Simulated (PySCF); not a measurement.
**SiH (SMILES [SiH]): UM06-L/def2-TZVPPD**

What is the vertical doublet–quartet gap of SiH at UM06-L/def2-TZVPPD? The job is set up through a Python script.

The calculation is run with PySCF 2.14.0.

11 further runs of the same task are left out: 1 that didn't finish, 10 set aside as unsound or not needed. Runs told in other sessions of the task aren't counted.

## Step 1: Starting point

The species is SiH (2 atoms), meant as a doublet with charge 0. SMILES: `[SiH]`. The shape is that of a GFN2-xTB optimisation.

Bond lengths: Si1–H2 1.517 Å.

## Step 2: The energy at UM06-L/def2-TZVPPD

Contents of run.py:

```python
from pyscf import gto, dft

system = gto.M(
    atom='''
Si       0.000000       0.000000       0.000000
H        0.000000       0.000000       1.516560
''',
    max_memory=1860,
    charge=0,
    basis='def2-tzvppd',
    spin=1,
    verbose=4,
)

mf = dft.UKS(system, xc='m06-l')
mf.conv_tol = 1e-10
mf.grids.level = 5
mf.kernel()
if not mf.converged:
    mf = mf.newton().run(mf.mo_coeff, mf.mo_occ)

e_tot = mf.e_tot
print('Final energy', e_tot)
```

Run with:

```console
$ OMP_NUM_THREADS=1 python run.py
```

Output:

```text
PySCF version 2.14.0

[INPUT] num. atoms = 2
[INPUT] num. electrons = 15
[INPUT] charge = 0
[INPUT] spin (= nelec alpha-beta = 2S) = 1
[INPUT] symmetry False subgroup None
[INPUT] Mole.unit = angstrom
[INPUT] Symbol           X                Y                Z      unit          X                Y                Z       unit  Magmom
[INPUT]  1 Si     0.000000000000   0.000000000000   0.000000000000 AA    0.000000000000   0.000000000000   0.000000000000 Bohr   0.0
[INPUT]  2 H      0.000000000000   0.000000000000   1.516560000000 AA    0.000000000000   0.000000000000   2.865883051470 Bohr   0.0

nuclear repulsion = 4.88505628058237
number of shells = 23
number of NR pGTOs = 88
number of NR cGTOs = 65
basis = def2-tzvppd
ecp = {}

******** <class 'pyscf.dft.uks.UKS'> ********
method = UKS
initial guess = minao
damping factor = 0
level_shift factor = 0
DIIS = <class 'pyscf.scf.diis.CDIIS'>
diis_start_cycle = 1
diis_space = 8
diis_damp = 0
SCF conv_tol = 1e-10
SCF conv_tol_grad = None
SCF max_cycles = 50
direct_scf = True
direct_scf_tol = 1e-13
number electrons alpha = 8  beta = 7
XC library pyscf.dft.libxc version 7.0.0
    S. Lehtola, C. Steigemann, M. J.T. Oliveira, and M. A.L. Marques.,  SoftwareX 7, 1–5 (2018)
XC functionals = m06-l
    Y. Zhao and D. G. Truhlar.,  Theor. Chem. Acc. 120, 215 (2008)
radial grids:
    Treutler-Ahlrichs [JCP 102, 346 (1995); DOI:10.1063/1.469408] (M4) radial grids

becke partition: Becke, JCP 88, 2547 (1988); DOI:10.1063/1.454033
pruning grids: <function nwchem_prune>
grids dens level: 5
symmetrized grids: False
atomic radii adjust function: <function treutler_atomic_radii_adjust>
small_rho_cutoff = 0
Set gradient conv threshold to 1e-05
tot grids = 67096
init E= -289.868803629633

[... the frontier-level lines of each cycle are left out ...]



cycle= 1 E= -289.971499172271  delta_E= -0.103  |g|= 0.11  |ddm|= 1.03
cycle= 2 E= -289.975556527541  delta_E= -0.00406  |g|= 0.0667  |ddm|= 0.302
cycle= 3 E= -289.978014299979  delta_E= -0.00246  |g|= 0.0187  |ddm|= 0.0864
cycle= 4 E= -289.978230220917  delta_E= -0.000216  |g|= 0.00311  |ddm|= 0.021
cycle= 5 E= -289.978236006158  delta_E= -5.79e-06  |g|= 0.000946  |ddm|= 0.00558
cycle= 6 E= -289.978236706125  delta_E= -7e-07  |g|= 0.00024  |ddm|= 0.00216
cycle= 7 E= -289.978236775649  delta_E= -6.95e-08  |g|= 4.69e-05  |ddm|= 0.000808
cycle= 8 E= -289.97823677857  delta_E= -2.92e-09  |g|= 1.03e-05  |ddm|= 0.000196
cycle= 9 E= -289.978236778724  delta_E= -1.55e-10  |g|= 3.33e-06  |ddm|= 3.91e-05
cycle= 10 E= -289.978236778763  delta_E= -3.92e-11  |g|= 2.02e-06  |ddm|= 2.05e-05
Extra cycle  E= -289.978236778795  delta_E= -3.14e-11  |g|= 1.97e-06  |ddm|= 1.7e-05
converged SCF energy = -289.978236778795  <S^2> = 0.75577368  2S+1 = 2.0057654
Final energy -289.97823677879467
```

It took 9.9 s on 1 thread of Arm Neoverse V2, shared host; peak memory 0.35 GiB.

## Step 3: The quartet at the same level

Contents of calc.py:

```python
from pyscf import gto, dft

system = gto.M(
    atom='Si 0.000000 0.000000 0.000000; H 0.000000 0.000000 1.516560',
    verbose=4,
    spin=3,
    max_memory=1860,
    basis='def2-tzvppd',
    charge=0,
)

ks = dft.UKS(system)
ks.xc = 'm06-l'
ks.conv_tol = 1e-10
ks.grids.level = 5
ks.kernel()
if not ks.converged:
    ks = ks.newton().run(ks.mo_coeff, ks.mo_occ)

energy = ks.e_tot
print('E = %.10f Eh' % energy)
```

Run with:

```console
$ OMP_NUM_THREADS=1 python calc.py
```

Output:

```text
PySCF version 2.14.0

[INPUT] num. atoms = 2
[INPUT] num. electrons = 15
[INPUT] charge = 0
[INPUT] spin (= nelec alpha-beta = 2S) = 3
[INPUT] symmetry False subgroup None
[INPUT] Mole.unit = angstrom
[INPUT] Symbol           X                Y                Z      unit          X                Y                Z       unit  Magmom
[INPUT]  1 Si     0.000000000000   0.000000000000   0.000000000000 AA    0.000000000000   0.000000000000   0.000000000000 Bohr   0.0
[INPUT]  2 H      0.000000000000   0.000000000000   1.516560000000 AA    0.000000000000   0.000000000000   2.865883051470 Bohr   0.0

nuclear repulsion = 4.88505628058237
number of shells = 23
number of NR pGTOs = 88
number of NR cGTOs = 65
basis = def2-tzvppd
ecp = {}

******** <class 'pyscf.dft.uks.UKS'> ********
method = UKS
initial guess = minao
damping factor = 0
level_shift factor = 0
DIIS = <class 'pyscf.scf.diis.CDIIS'>
diis_start_cycle = 1
diis_space = 8
diis_damp = 0
SCF conv_tol = 1e-10
SCF conv_tol_grad = None
SCF max_cycles = 50
direct_scf = True
direct_scf_tol = 1e-13
number electrons alpha = 9  beta = 6
XC library pyscf.dft.libxc version 7.0.0
    S. Lehtola, C. Steigemann, M. J.T. Oliveira, and M. A.L. Marques.,  SoftwareX 7, 1–5 (2018)
XC functionals = m06-l
    Y. Zhao and D. G. Truhlar.,  Theor. Chem. Acc. 120, 215 (2008)
radial grids:
    Treutler-Ahlrichs [JCP 102, 346 (1995); DOI:10.1063/1.469408] (M4) radial grids

becke partition: Becke, JCP 88, 2547 (1988); DOI:10.1063/1.454033
pruning grids: <function nwchem_prune>
grids dens level: 5
symmetrized grids: False
atomic radii adjust function: <function treutler_atomic_radii_adjust>
small_rho_cutoff = 0
Set gradient conv threshold to 1e-05
tot grids = 67096
init E= -289.868803629633
[... the frontier-level lines of each cycle are left out ...]


cycle= 1 E= -289.908120919821  delta_E= -0.0393  |g|= 0.108  |ddm|= 1.03


cycle= 2 E= -289.913521786822  delta_E= -0.0054  |g|= 0.0626  |ddm|= 0.34


cycle= 3 E= -289.915142934822  delta_E= -0.00162  |g|= 0.0373  |ddm|= 0.0986


cycle= 4 E= -289.916034530604  delta_E= -0.000892  |g|= 0.00884  |ddm|= 0.0654


cycle= 5 E= -289.916131140435  delta_E= -9.66e-05  |g|= 0.00576  |ddm|= 0.0256


cycle= 6 E= -289.916155996163  delta_E= -2.49e-05  |g|= 0.000772  |ddm|= 0.00976


cycle= 7 E= -289.916156474082  delta_E= -4.78e-07  |g|= 0.000225  |ddm|= 0.00164


cycle= 8 E= -289.916156529973  delta_E= -5.59e-08  |g|= 7.17e-05  |ddm|= 0.000935


cycle= 9 E= -289.916156533631  delta_E= -3.66e-09  |g|= 1.2e-05  |ddm|= 0.000212


cycle= 10 E= -289.91615653374  delta_E= -1.09e-10  |g|= 1.96e-06  |ddm|= 3.57e-05


cycle= 11 E= -289.916156533742  delta_E= -2.16e-12  |g|= 4.24e-07  |ddm|= 7.22e-06


Extra cycle  E= -289.916156533743  delta_E= -7.96e-13  |g|= 1.96e-07  |ddm|= 1.54e-06
converged SCF energy = -289.916156533743  <S^2> = 3.7537731  2S+1 = 4.0018861
E = -289.9161565337 Eh
```

It took 11 s on 1 thread of Arm Neoverse V2, shared host; peak memory 0.35 GiB.

## Step 4: Outcome

At UM06-L/def2-TZVPPD:

| quantity | value |
| --- | --- |
| doublet: total energy | -289.97824 Eh |
| doublet: dipole moment | 0.18 D |
| doublet: HOMO energy (highest over α and β) | -4.46 eV |
| doublet: LUMO energy (lowest over α and β) | -3.73 eV |
| doublet: ⟨S²⟩ | 0.756 |
| quartet: total energy | -289.91616 Eh |
| quartet: dipole moment | 0.01 D |
| quartet: HOMO energy (highest over α and β) | -4.93 eV |
| quartet: ⟨S²⟩ | 3.754 |
| vertical energy of the quartet above the doublet | 1.689 eV |

**Reading.** At this shape the quartet lies 1.69 eV (163 kJ/mol) above the doublet.
